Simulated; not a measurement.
MgCu2, first-principles data

MgCu₂:
```
MgCu2
1.0
    0.00000     3.42015     3.42015
    3.42015     0.00000     3.42015
    3.42015     3.42015     0.00000
Mg Cu
2 4
Direct
  0.50000   0.50000   0.50000
  0.75000   0.75000   0.75000
  0.12500   0.62500   0.12500
  0.12500   0.12500   0.12500
  0.62500   0.12500   0.12500
  0.12500   0.12500   0.62500
```

Space group Fd-3m (No. 227), cubic Laves (MgCu2 type); conventional cell a = b = c = 6.840 Å, α = β = γ = 90.00°.

Method: plane-wave PAW LDA. The cell and atoms are relaxed at this level. Other levels are named where they apply.

**Cell and energy**

```json
{
 "volume_per_atom": "13.34 Å³",
 "density": "6.28 g/cm³",
 "Formation energy from the elements (no fitted shifts)": "-0.14 eV/atom"
}
```

**Electronic structure**

```json
{
  "electronic_character": "metallic (no gap)",
  "Density of states at the Fermi level": "0.42 states/eV per atom (mean over ±0.08 eV)"
}
```

**Mechanics**

```json
{
  "Bulk modulus (Birch–Murnaghan fit)": "117 GPa",
  "Pressure derivative B′": "4.6",
  "Elastic constants (relaxed ions, GPa)": "C11 = 162, C12 = 94.6, C44 = 54.8",
  "mechanical_stability": "stable (all eigenvalues of C positive)",
  "hill_bulk_and_shear_moduli": "117 and 45.1 GPa",
  "Young's modulus": "120 GPa",
  "Poisson's ratio": "0.33",
  "debye_temperature_from_the_elastic_constants": "377 K"
}
```

**Phonons**

```json
{
 "highest_zone_centre_frequency": "330 cm^-1",
 "zone_centre_stability": "no imaginary mode at Γ"
}
```

Measured values beside these (the calculation is for a static lattice, so differences also hold thermal and zero-point effects unless the basis says static lattice):

| quantity | measured | LDA | basis and source |
|---|---|---|---|
| ΔH_f (eV/atom) | -0.12 | -0.14 | room temperature; 298 K; as given in Amanda Wang, Ryan Kingsbury, Matthew McDermott et al., Scientific Reports (2021), doi:10.1038/s41598-021-94550-5 |

The first step of the workflow began from a Materials Project structure, measured or hypothetical; the Crystallography Open Database files this formula in space group No. 227, but the cells were not matched. Whether it is the stable phase at ambient conditions was not checked. The LDA relaxation kept the symmetry of its start. No spin polarisation was allowed. As this level gives no gap, shear constants depend on the k-mesh and smearing (Fermi–Dirac, 0.1 eV here). As this level gives no gap, phonon frequencies hold no LO–TO term and depend on the k-mesh and smearing (Fermi–Dirac, 0.1 eV here). The references are the lowest solids computed at this level, not always the standard phases.

Potentials: the later of the program's two PAW sets.
